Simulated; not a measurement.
**SCl2O2: geometry at several levels**

The task, for SCl2O2: geometry at several levels.

Computed with an electronic-structure code (the levels named in each step, unless a step's input says otherwise).

**Measured values to compare with.**

From NIST CCCBDB Release 22 (SRD 101), experimental dipoles, for the gas of Cl2O2S: dipole moment 1.81 D.

How close the calculation comes is told below.

**1. The structure to begin with**

Bond lengths: O1–S2 1.418 Å, S2–O3 1.418 Å, S2–Cl4 2.039 Å, S2–Cl5 2.038 Å. Angles: O1–S2–O3 120.7°, O1–S2–Cl4 108.2°, O1–S2–Cl5 108.3°, O3–S2–Cl4 108.3°, O3–S2–Cl5 108.3°, Cl4–S2–Cl5 101.2°.

As a file:

```xyz
5

O    -0.0599   -1.2683   -1.1759
S    -0.0316   -0.5123    0.0234
O    -0.0900   -1.1542    1.2863
Cl   -1.5235    0.8744   -0.0608
Cl    1.6198    0.6822   -0.0101
```

**2. A rough first relaxation, PBE-D4/def2-SVP**

This run stands in another session on the same molecule. It ended at:

```xyz
5

O    -0.0595   -1.2894   -1.2307
S    -0.0337   -0.5455    0.0249
O    -0.0926   -1.1700    1.3428
Cl   -1.5464    0.9110   -0.0621
Cl    1.6471    0.7157   -0.0120
```

**3. Relaxation, HF/STO-3G**

input.yaml reads:

```yaml
crystal:
  periodic: [false, false, false]
  atoms:
    - { symbol: O, position_ang: [-0.05952101, -1.28936634, -1.23070011] }
    - { symbol: S, position_ang: [-0.03373806, -0.54550599, 0.0248783] }
    - { symbol: O, position_ang: [-0.09262182, -1.17003676, 1.34281753] }
    - { symbol: Cl, position_ang: [-1.54643889, 0.91102233, -0.06212055] }
    - { symbol: Cl, position_ang: [1.64714979, 0.71566675, -0.01197517] }
basis:
  gaussian: { orbitals: STO-3G }
hamiltonian:
  xc: hf
relax:
  f_tol: 0.002
  max_steps: 150
```

Started as:

```bash
$ dft run input.yaml --threads 2 --pin off --max-ram 5120MiB --backend cpu --events-out ev --progress --plain --runs-dir out
```

The log of the run, cut to the lines that bear on the results:

```text
Warning: RAYON_NUM_THREADS=2 ignored (pool sized by the plan → 2); use --threads N
[...]
Functional definition: HF
[...]
493 factors; integrals over basis functions are off by at most 4.1e-6 eV
[...]
mean field -39447.53432474 eV, -1449.6701479350 hartree, gradient 3.8e-5 eV, S^2 0.000000; 0 other end points of the search recorded, 0 dependent functions left out
[...]
reference -39447.53432474 eV, -1449.6701479350 hartree; 33, 33 occupied and 4, 4 virtual orbitals, 493 factors
relax step   1: F+E_penalty+E_count = -39447.53432474 eV  Δ(F+E_penalty+E_count) = +0.000e0 eV  max|allowed force component| = 6.776e0 eV/Å  Δτ_max = 0.0000 Å  (27 SCF iters, accepted)
[...]
relax step   7: F+E_penalty+E_count = -39448.77593473 eV  Δ(F+E_penalty+E_count) = -1.917e-6 eV  max|allowed force component| = 4.729e-3 eV/Å  Δτ_max = 0.0007 Å  (32 SCF iters, accepted)
[...]
relax step   8: F+E_penalty+E_count = -39448.77593563 eV  Δ(F+E_penalty+E_count) = -8.963e-7 eV  max|allowed force component| = 9.953e-5 eV/Å  Δτ_max = 0.0003 Å  (32 SCF iters, accepted)
493 factors; integrals over basis functions are off by at most 4.2e-6 eV
[...]
mean field -39448.77593563 eV, -1449.7157762935 hartree, gradient 9.9e-6 eV, S^2 0.000000; 1 other end points of the search recorded, 0 dependent functions left out
[...]
reference -39448.77593563 eV, -1449.7157762935 hartree; 33, 33 occupied and 4, 4 virtual orbitals, 493 factors
Total energy: -39448.77593563 eV, -1449.7157762935 hartree
Atom 0 at    -0.063985    -1.397167    -1.366467 Å, force    -0.000003    -0.000029    -0.000019 eV/Å
Atom 1 at    -0.031887    -0.515657     0.023518 Å, force    -0.000004    -0.000100     0.000005 eV/Å
Atom 2 at    -0.100702    -1.264818     1.487817 Å, force    -0.000003    -0.000027     0.000021 eV/Å
Atom 3 at    -1.554845     0.998226    -0.066270 Å, force    -0.000010     0.000078    -0.000004 eV/Å
Atom 4 at     1.666249     0.801195    -0.015697 Å, force     0.000020     0.000078    -0.000003 eV/Å
Dipole moment:    -0.004092    -0.066122     0.003013 e Å
```

Run time: 2.2 s. Hardware: 2 threads of Intel Xeon 6975P-C (Granite Rapids), shared host; peak memory 0.11 GiB.

Step by step:

| step | E - E(step 1) (eV) | largest force component (eV/Å) |
| --- | --- | --- |
| 1 | 0.0000 | 6.7759 |
| 2 | -0.7918 | 4.6150 |
| 3 | -1.1557 | 1.8861 |
| 4 | -1.2371 | 0.3169 |
| 5 | -1.2416 | 0.0066 |
| 6 | -1.2416 | 0.0061 |
| 7 | -1.2416 | 0.0047 |
| 8 | -1.2416 | 0.0001 |

Step 1 is the start.

Before: Bond lengths: O1–S2 1.460 Å, S2–O3 1.460 Å, S2–Cl4 2.102 Å, S2–Cl5 2.102 Å. Angles: O1–S2–O3 123.9°, O1–S2–Cl4 107.7°, O1–S2–Cl5 107.7°, O3–S2–Cl4 107.7°, O3–S2–Cl5 107.7°, Cl4–S2–Cl5 99.2°.

After: Bond lengths: O1–S2 1.646 Å, S2–O3 1.646 Å, S2–Cl4 2.149 Å, S2–Cl5 2.149 Å. Angles: O1–S2–O3 120.4°, O1–S2–Cl4 109.2°, O1–S2–Cl5 109.2°, O3–S2–Cl4 109.2°, O3–S2–Cl5 109.2°, Cl4–S2–Cl5 97.3°.

**4. Relaxation, HF/6-31G***

input.yaml: that of step 3 with these lines changed.

```diff
@@ -9,3 +9,3 @@
 basis:
-  gaussian: { orbitals: STO-3G }
+  gaussian: { orbitals: "6-31G*" }
 hamiltonian:
```

Started as:

```bash
$ dft run input.yaml --threads 2 --pin off --max-ram 5120MiB --backend cpu --events-out ev --progress --plain --runs-dir out
```

The log of the run, cut to the lines that bear on the results:

```text
Warning: RAYON_NUM_THREADS=2 ignored (pool sized by the plan → 2); use --threads N
[...]
[... 1 set-up line as earlier in the session ...]
[...]
835 factors; integrals over basis functions are off by at most 5.9e-5 eV
[...]
mean field -39893.63853918 eV, -1466.0641754354 hartree, gradient 3.8e-5 eV, S^2 0.000000; 0 other end points of the search recorded, 0 dependent functions left out
[...]
reference -39893.63853918 eV, -1466.0641754354 hartree; 33, 33 occupied and 54, 54 virtual orbitals, 835 factors
relax step   1: F+E_penalty+E_count = -39893.63853918 eV  Δ(F+E_penalty+E_count) = +0.000e0 eV  max|allowed force component| = 3.258e0 eV/Å  Δτ_max = 0.0000 Å  (40 SCF iters, accepted)
[...]
relax step   6: F+E_penalty+E_count = -39894.03802625 eV  Δ(F+E_penalty+E_count) = -2.913e-4 eV  max|allowed force component| = 1.444e-2 eV/Å  Δτ_max = 0.0028 Å  (28 SCF iters, accepted)
[...]
relax step   7: F+E_penalty+E_count = -39894.03803010 eV  Δ(F+E_penalty+E_count) = -3.848e-6 eV  max|allowed force component| = 2.300e-4 eV/Å  Δτ_max = 0.0004 Å  (26 SCF iters, accepted)
835 factors; integrals over basis functions are off by at most 1.0e-4 eV
[...]
mean field -39894.03803010 eV, -1466.0788564560 hartree, gradient 2.3e-5 eV, S^2 0.000000; 1 other end points of the search recorded, 0 dependent functions left out
[...]
reference -39894.03803010 eV, -1466.0788564560 hartree; 33, 33 occupied and 54, 54 virtual orbitals, 835 factors
Total energy: -39894.03803010 eV, -1466.0788564560 hartree
Atom 0 at    -0.057405    -1.242313    -1.182083 Å, force    -0.000046     0.000112     0.000124 eV/Å
Atom 1 at    -0.031672    -0.512141     0.023358 Å, force     0.000113    -0.000230     0.000012 eV/Å
Atom 2 at    -0.089207    -1.127680     1.290126 Å, force    -0.000043     0.000100    -0.000135 eV/Å
Atom 3 at    -1.495277     0.846270    -0.058458 Å, force    -0.000062     0.000001    -0.000001 eV/Å
Atom 4 at     1.588391     0.657645    -0.010043 Å, force     0.000038     0.000018    -0.000000 eV/Å
Dipole moment:     0.027661     0.447142    -0.020377 e Å
```

Run time: 5.4 s. Hardware: 2 threads of Intel Xeon 6975P-C (Granite Rapids), shared host; peak memory 0.19 GiB.

Relaxation path:

| step | E - E(step 1) (eV) | largest force component (eV/Å) |
| --- | --- | --- |
| 1 | 0.0000 | 3.2583 |
| 2 | -0.3498 | 1.6610 |
| 3 | -0.3976 | 0.1307 |
| 4 | -0.3992 | 0.1271 |
| 5 | -0.3990 | 0.2147 |
| 6 | -0.3995 | 0.0144 |
| 7 | -0.3995 | 0.0002 |

Step 1 is the start. Step 5 was tried and not accepted.

Before: Bond lengths: O1–S2 1.460 Å, S2–O3 1.460 Å, S2–Cl4 2.102 Å, S2–Cl5 2.102 Å. Angles: O1–S2–O3 123.9°, O1–S2–Cl4 107.7°, O1–S2–Cl5 107.7°, O3–S2–Cl4 107.7°, O3–S2–Cl5 107.7°, Cl4–S2–Cl5 99.2°.

After: Bond lengths: O1–S2 1.410 Å, S2–O3 1.410 Å, S2–Cl4 1.999 Å, S2–Cl5 1.999 Å. Angles: O1–S2–O3 122.8°, O1–S2–Cl4 107.7°, O1–S2–Cl5 107.7°, O3–S2–Cl4 107.7°, O3–S2–Cl5 107.7°, Cl4–S2–Cl5 101.3°.

**5. Relaxation, LDA/def2-SVP**

input.yaml: that of step 4 with these lines changed.

```diff
@@ -9,5 +9,5 @@
 basis:
-  gaussian: { orbitals: "6-31G*" }
+  gaussian: { orbitals: def2-SVP }
 hamiltonian:
-  xc: hf
+  xc: lda
 relax:
```

Started as:

```bash
$ dft run input.yaml --threads 2 --pin off --max-ram 5120MiB --backend cpu --events-out ev --progress --plain --runs-dir out
```

The log of the run, cut to the lines that bear on the results:

```text
Warning: RAYON_NUM_THREADS=2 ignored (pool sized by the plan → 2); use --threads N
[...]
Functional definition: SPW92
[...]
881 factors; their error is unknown
[...]
mean field -39811.67694613 eV, -1463.0521424463 hartree, gradient 6.7e-5 eV, S^2 0.000000; 0 other end points of the search recorded, 0 dependent functions left out
[...]
reference -39811.67696420 eV, -1463.0521431104 hartree; 33, 33 occupied and 49, 49 virtual orbitals, 881 factors
relax step   1: F+E_penalty+E_count = -39811.67694613 eV  Δ(F+E_penalty+E_count) = +0.000e0 eV  max|allowed force component| = 7.089e-1 eV/Å  Δτ_max = 0.0000 Å  (27 SCF iters, accepted)
[...]
relax step   6: F+E_penalty+E_count = -39811.70738141 eV  Δ(F+E_penalty+E_count) = -3.171e-5 eV  max|allowed force component| = 3.350e-3 eV/Å  Δτ_max = 0.0017 Å  (22 SCF iters, accepted)
[...]
relax step   7: F+E_penalty+E_count = -39811.70738263 eV  Δ(F+E_penalty+E_count) = -1.223e-6 eV  max|allowed force component| = 1.174e-4 eV/Å  Δτ_max = 0.0003 Å  (19 SCF iters, accepted)
881 factors; their error is unknown
[...]
mean field -39811.70738263 eV, -1463.0532609673 hartree, gradient 1.6e-5 eV, S^2 0.000000; 1 other end points of the search recorded, 0 dependent functions left out
[...]
reference -39811.70740053 eV, -1463.0532616251 hartree; 33, 33 occupied and 49, 49 virtual orbitals, 881 factors
Total energy: -39811.70740053 eV, -1463.0532616251 hartree
Atom 0 at    -0.058913    -1.276481    -1.218995 Å, force    -0.000062     0.000019    -0.000029 eV/Å
Atom 1 at    -0.033181    -0.536493     0.024467 Å, force     0.000117    -0.000008     0.000001 eV/Å
Atom 2 at    -0.091704    -1.158288     1.329990 Å, force    -0.000063     0.000022     0.000026 eV/Å
Atom 3 at    -1.518603     0.892433    -0.060898 Å, force     0.000068    -0.000052     0.000003 eV/Å
Atom 4 at     1.617231     0.700610    -0.011664 Å, force    -0.000061     0.000019    -0.000002 eV/Å
Dipole moment:     0.017024     0.275259    -0.012544 e Å
```

Run time: 3.2 s. Hardware: 2 threads of Intel Xeon 6975P-C (Granite Rapids), shared host; peak memory 0.16 GiB.

Relaxation path:

```csv
step,E - E(step 1) (eV),largest force component (eV/Å)
1,0.0000,0.7089
2,-0.0247,0.3955
3,-0.0302,0.0371
4,-0.0303,0.1295
5,-0.0304,0.0236
6,-0.0304,0.0034
7,-0.0304,0.0001
```

Step 1 is the start.

Before: Bond lengths: O1–S2 1.460 Å, S2–O3 1.460 Å, S2–Cl4 2.102 Å, S2–Cl5 2.102 Å. Angles: O1–S2–O3 123.9°, O1–S2–Cl4 107.7°, O1–S2–Cl5 107.7°, O3–S2–Cl4 107.7°, O3–S2–Cl5 107.7°, Cl4–S2–Cl5 99.2°.

After: Bond lengths: O1–S2 1.447 Å, S2–O3 1.447 Å, S2–Cl4 2.063 Å, S2–Cl5 2.063 Å. Angles: O1–S2–O3 123.7°, O1–S2–Cl4 107.8°, O1–S2–Cl5 107.8°, O3–S2–Cl4 107.8°, O3–S2–Cl5 107.8°, Cl4–S2–Cl5 99.2°.

**6. Relaxation, PBE-D4/def2-SVP**

input.yaml: that of step 5 with these lines changed.

```diff
@@ -11,3 +11,4 @@
 hamiltonian:
-  xc: lda
+  xc: pbe
+  dispersion: d4
 relax:
```

Started as:

```bash
$ dft run input.yaml --threads 2 --pin off --max-ram 5120MiB --backend cpu --events-out ev --progress --plain --runs-dir out
```

The log of the run, cut to the lines that bear on the results:

```text
Warning: RAYON_NUM_THREADS=2 ignored (pool sized by the plan → 2); use --threads N
[...]
Functional definition: PBE
[...]
881 factors; their error is unknown
[...]
mean field -39939.54359478 eV, -1467.7511551132 hartree, gradient 6.0e-5 eV, S^2 0.000000; 0 other end points of the search recorded, 0 dependent functions left out
[...]
reference -39939.54361413 eV, -1467.7511558243 hartree; 33, 33 occupied and 49, 49 virtual orbitals, 881 factors
relax step   1: F+E_penalty+E_count = -39939.73138134 eV  Δ(F+E_penalty+E_count) = +0.000e0 eV  max|allowed force component| = 2.196e-3 eV/Å  Δτ_max = 0.0000 Å  (27 SCF iters, accepted)
[...]
relax step   3: F+E_penalty+E_count = -39939.73138304 eV  Δ(F+E_penalty+E_count) = -4.745e-7 eV  max|allowed force component| = 2.364e-3 eV/Å  Δτ_max = 0.0003 Å  (18 SCF iters, accepted)
[...]
relax step   4: F+E_penalty+E_count = -39939.73138318 eV  Δ(F+E_penalty+E_count) = -1.384e-7 eV  max|allowed force component| = 1.856e-4 eV/Å  Δτ_max = 0.0001 Å  (18 SCF iters, accepted)
881 factors; their error is unknown
[...]
mean field -39939.54358945 eV, -1467.7511549171 hartree, gradient 1.7e-5 eV, S^2 0.000000; 1 other end points of the search recorded, 0 dependent functions left out
[...]
reference -39939.54360880 eV, -1467.7511556282 hartree; 33, 33 occupied and 49, 49 virtual orbitals, 881 factors
Total energy: -39939.73140253 eV, -1467.7580569206 hartree
Atom 0 at    -0.059542    -1.289666    -1.230631 Å, force     0.000001     0.000069     0.000172 eV/Å
Atom 1 at    -0.033743    -0.545646     0.024885 Å, force    -0.000003    -0.000096     0.000013 eV/Å
Atom 2 at    -0.092646    -1.170341     1.342776 Å, force     0.000005     0.000055    -0.000186 eV/Å
Atom 3 at    -1.545911     0.911361    -0.062127 Å, force     0.000015    -0.000014     0.000001 eV/Å
Atom 4 at     1.646673     0.716073    -0.012002 Å, force    -0.000018    -0.000013    -0.000000 eV/Å
Dipole moment:     0.013927     0.225058    -0.010257 e Å
```

Wall time 2.9 s (2 threads of Intel Xeon 6975P-C (Granite Rapids), shared host); peak memory 0.17 GiB.

Relaxation path:

```
step  E - E(step 1) (eV)  largest force component (eV/Å)
   1              0.0000                          0.0022
   2              0.0000                          0.0041
   3              0.0000                          0.0024
   4              0.0000                          0.0002
```

Step 1 is the start.

Before: Bond lengths: O1–S2 1.460 Å, S2–O3 1.460 Å, S2–Cl4 2.102 Å, S2–Cl5 2.102 Å. Angles: O1–S2–O3 123.9°, O1–S2–Cl4 107.7°, O1–S2–Cl5 107.7°, O3–S2–Cl4 107.7°, O3–S2–Cl5 107.7°, Cl4–S2–Cl5 99.2°.

After: Bond lengths: O1–S2 1.460 Å, S2–O3 1.460 Å, S2–Cl4 2.102 Å, S2–Cl5 2.102 Å. Angles: O1–S2–O3 123.9°, O1–S2–Cl4 107.8°, O1–S2–Cl5 107.8°, O3–S2–Cl4 107.8°, O3–S2–Cl5 107.8°, Cl4–S2–Cl5 99.1°.

**7. Relaxation, PBE0-D4/def2-TZVPP**

input.yaml: that of step 6 with these lines changed.

```diff
@@ -9,5 +9,5 @@
 basis:
-  gaussian: { orbitals: def2-SVP }
+  gaussian: { orbitals: def2-TZVPP }
 hamiltonian:
-  xc: pbe
+  xc: pbe0
   dispersion: d4
```

Started as:

```bash
$ dft run input.yaml --threads 2 --pin off --max-ram 5120MiB --backend cpu --events-out ev --progress --plain --runs-dir out
```

The log of the run, cut to the lines that bear on the results:

```text
Warning: RAYON_NUM_THREADS=2 ignored (pool sized by the plan → 2); use --threads N
[...]
Functional definition: PBE0
[...]
1267 factors; their error is unknown
[...]
mean field -39960.61373696 eV, -1468.5254685566 hartree, gradient 2.0e-5 eV, S^2 0.000000; 0 other end points of the search recorded, 0 dependent functions left out
[...]
reference -39960.61376006 eV, -1468.5254694055 hartree; 33, 33 occupied and 155, 155 virtual orbitals, 1267 factors
relax step   1: F+E_penalty+E_count = -39960.77136013 eV  Δ(F+E_penalty+E_count) = +0.000e0 eV  max|allowed force component| = 2.628e0 eV/Å  Δτ_max = 0.0000 Å  (28 SCF iters, accepted)
[...]
relax step   6: F+E_penalty+E_count = -39961.02999719 eV  Δ(F+E_penalty+E_count) = -3.560e-4 eV  max|allowed force component| = 2.401e-3 eV/Å  Δτ_max = 0.0033 Å  (31 SCF iters, accepted)
[...]
relax step   7: F+E_penalty+E_count = -39961.02999781 eV  Δ(F+E_penalty+E_count) = -6.256e-7 eV  max|allowed force component| = 8.024e-4 eV/Å  Δτ_max = 0.0002 Å  (20 SCF iters, accepted)
1267 factors; their error is unknown
[...]
mean field -39960.86960637 eV, -1468.5348715838 hartree, gradient 1.3e-5 eV, S^2 0.000000; 1 other end points of the search recorded, 0 dependent functions left out
[...]
reference -39960.86962918 eV, -1468.5348724221 hartree; 33, 33 occupied and 155, 155 virtual orbitals, 1267 factors
Total energy: -39961.03002062 eV, -1468.5407666989 hartree
Atom 0 at    -0.057839    -1.250980    -1.187838 Å, force    -0.000155     0.000172    -0.000059 eV/Å
Atom 1 at    -0.032145    -0.519638     0.023699 Å, force     0.000317    -0.000802     0.000041 eV/Å
Atom 2 at    -0.089799    -1.135779     1.296645 Å, force    -0.000156     0.000177     0.000038 eV/Å
Atom 3 at    -1.496730     0.858542    -0.059045 Å, force    -0.000632     0.000207    -0.000018 eV/Å
Atom 4 at     1.591343     0.669635    -0.010561 Å, force     0.000626     0.000247    -0.000003 eV/Å
Dipole moment:     0.023536     0.380801    -0.017354 e Å
```

It took 21 s on 2 threads of Intel Xeon 6975P-C (Granite Rapids), shared host; peak memory 0.57 GiB.

Step by step:

| step | E - E(step 1) (eV) | largest force component (eV/Å) |
| --- | --- | --- |
| 1 | 0.0000 | 2.6280 |
| 2 | -0.2088 | 1.4662 |
| 3 | -0.2558 | 0.1522 |
| 4 | -0.2583 | 0.1163 |
| 5 | -0.2566 | 0.4817 |
| 6 | -0.2586 | 0.0024 |
| 7 | -0.2586 | 0.0008 |

Step 1 is the start. Step 5 was tried and not accepted.

Before: Bond lengths: O1–S2 1.460 Å, S2–O3 1.460 Å, S2–Cl4 2.102 Å, S2–Cl5 2.102 Å. Angles: O1–S2–O3 123.9°, O1–S2–Cl4 107.7°, O1–S2–Cl5 107.7°, O3–S2–Cl4 107.7°, O3–S2–Cl5 107.7°, Cl4–S2–Cl5 99.2°.

After: Bond lengths: O1–S2 1.415 Å, S2–O3 1.415 Å, S2–Cl4 2.013 Å, S2–Cl5 2.013 Å. Angles: O1–S2–O3 123.0°, O1–S2–Cl4 107.8°, O1–S2–Cl5 107.8°, O3–S2–Cl4 107.8°, O3–S2–Cl5 107.8°, Cl4–S2–Cl5 100.5°.

**8. Relaxation, MP2/def2-TZVPP**

input.yaml reads:

```yaml
crystal:
  periodic: [false, false, false]
  atoms:
    - { symbol: O, position_ang: [-0.05783854, -1.25098039, -1.18783754] }
    - { symbol: S, position_ang: [-0.03214469, -0.51963829, 0.02369925] }
    - { symbol: O, position_ang: [-0.08979927, -1.1357788, 1.29664452] }
    - { symbol: Cl, position_ang: [-1.49673037, 0.85854249, -0.0590455] }
    - { symbol: Cl, position_ang: [1.59134288, 0.66963499, -0.01056074] }
basis:
  gaussian: { orbitals: def2-TZVPP }
correlation:
  method: mp2
relax:
  f_tol: 0.002
  max_steps: 40
```

Started as:

```bash
$ dft run input.yaml --threads 2 --pin off --max-ram 5120MiB --backend cpu --events-out ev --progress --plain --runs-dir out
```

The log of the run, cut to the lines that bear on the results:

```text
Warning: RAYON_NUM_THREADS=2 ignored (pool sized by the plan → 2); use --threads N
[...]
[... 1 set-up line as earlier in the session ...]
[...]
1295 factors; integrals over basis functions are off by at most 2.4e-4 eV
[...]
mean field -39900.14721658 eV, -1466.3033649182 hartree, gradient 1.7e-6 eV, S^2 0.000000; 0 other end points of the search recorded, 0 dependent functions left out
17 core orbitals not correlated: weight in the atoms' cores, before any rotation towards them, 1.000 or more for the frozen orbitals, at most 0.000 for the correlated occupied ones
reference -39900.14721658 eV, -1466.3033649182 hartree; 16, 16 occupied and 155, 155 virtual orbitals, 1295 factors
second order -28.43353369 eV of doubles, -0.00000000 eV of singles
[...]
relax step   1: F+E_penalty+E_count = -39928.58075027 eV  Δ(F+E_penalty+E_count) = +0.000e0 eV  max|allowed force component| = 4.631e-1 eV/Å  Δτ_max = 0.0000 Å  (63 SCF iters, accepted)
[...]
17 core orbitals not correlated: weight in the atoms' cores, before any rotation towards them, 1.000 or more for the frozen orbitals, at most 0.000 for the correlated occupied ones
reference -39900.11239493 eV, -1466.3020852460 hartree; 16, 16 occupied and 155, 155 virtual orbitals, 1295 factors
second order -28.47208716 eV of doubles, -0.00000000 eV of singles
[...]
Total energy: -39928.58448209 eV, -1467.3484151501 hartree
Atom 0 at    -0.057740    -1.251267    -1.196836 Å, force     0.000288     0.000211     0.000555 eV/Å
Atom 1 at    -0.032322    -0.522951     0.023851 Å, force    -0.000539    -0.000669     0.000024 eV/Å
Atom 2 at    -0.089932    -1.135232     1.305630 Å, force     0.000303     0.000159    -0.000564 eV/Å
Atom 3 at    -1.492988     0.859826    -0.059057 Å, force    -0.000108     0.000308    -0.000016 eV/Å
Atom 4 at     1.587812     0.671403    -0.010688 Å, force     0.000056    -0.000008     0.000001 eV/Å
Dipole moment:     0.022200     0.358099    -0.016319 e Å
Checks for a lower state left out: cluster_reference
```

Run time: 41 s. Hardware: 2 threads of Intel Xeon 6975P-C (Granite Rapids), shared host; peak memory 0.61 GiB.

Relaxation path:

```
step  energy from step 1 (eV)  largest force component (eV/Å)
   1                   0.0000                          0.4631
   2                  -0.0025                          0.2370
   3                  -0.0036                          0.0574
   4                  -0.0037                          0.0737
   5                  -0.0037                          0.0344
   6                  -0.0037                          0.0007
```

Step 1 is the start.

Before: Bond lengths: O1–S2 1.415 Å, S2–O3 1.415 Å, S2–Cl4 2.013 Å, S2–Cl5 2.013 Å. Angles: O1–S2–O3 123.0°, O1–S2–Cl4 107.8°, O1–S2–Cl5 107.8°, O3–S2–Cl4 107.8°, O3–S2–Cl5 107.8°, Cl4–S2–Cl5 100.5°.

After: Bond lengths: O1–S2 1.422 Å, S2–O3 1.422 Å, S2–Cl4 2.013 Å, S2–Cl5 2.013 Å. Angles: O1–S2–O3 123.6°, O1–S2–Cl4 107.7°, O1–S2–Cl5 107.7°, O3–S2–Cl4 107.7°, O3–S2–Cl5 107.7°, Cl4–S2–Cl5 100.1°.

**9. Geometries side by side**

```tsv
level	O1–S2 (Å)	S2–O3 (Å)	S2–Cl4 (Å)	rotational constants (MHz)	dipole (D)	CPU time
HF/STO-3G	1.6463	1.6463	2.1493	2692.5, 2042.4, 1659.6	0.32	4 s
HF/6-31G*	1.4096	1.4096	1.9985	3549.7, 2340.6, 1941.5	2.15	9.9 s
LDA/def2-SVP	1.4472	1.4472	2.0629	3288.9, 2249.1, 1843.1	1.33	5.8 s
PBE-D4/def2-SVP	1.4596	1.4596	2.1017	3200.1, 2178.3, 1781	1.08	5.3 s
PBE0-D4/def2-TZVPP	1.4154	1.4154	2.0128	3484.2, 2330.2, 1921.8	1.83	41 s
MP2/def2-TZVPP	1.4217	1.4217	2.0131	3460.7, 2331, 1925.6	1.73	79 s
```

Constants are for the commonest isotopes at the equilibrium geometry; times are CPU times of the relaxations.

**10. Summary of results**

| quantity | value |
| --- | --- |
| O1–S2 at MP2/def2-TZVPP | 1.422 Å |
| S2–O3 at MP2/def2-TZVPP | 1.422 Å |
| S2–Cl4 at MP2/def2-TZVPP | 2.013 Å |

In words: The O–S distance spreads over 0.237 Å, from HF/6-31G* (shortest) to HF/STO-3G. A measured dipole moment of Cl2O2S is 1.81 D (NIST CCCBDB Release 22 (SRD 101), experimental dipoles); the calculated 1.73 D misses it by -4.7 %. That is MP2/def2-TZVPP.
